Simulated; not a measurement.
System: fluorite CdF2. Method: PBEsol (plane waves, PAW).

Settings: plane-wave cutoff 520 eV, 8×8×8 k mesh, perturbation theory, scalar-relativistic PAW data made under PBE.

The cell has the measured lattice: a = b = c = 5.3880 Å, α = β = γ = 90.00°.

Problem. Estimate the high-frequency dielectric constant and static dielectric constant that the calculation returns.

Solution. 
* **high-frequency dielectric constant**: 2.91
* **static dielectric constant**: 8.83

Measured, for comparison: high-frequency dielectric constant 2.4, static dielectric constant 8.1 (300 K, no zero-point or thermal correction; as tabulated in Rakita et al. (2019), arXiv:1907.03971). Computed (rounded) less measured: high-frequency dielectric constant +21 %, static dielectric constant +9 %.

Note: the cell isn't this level's own, so it is under some stress, which shifts stiffness and frequencies.

The program is a code for electronic structure.
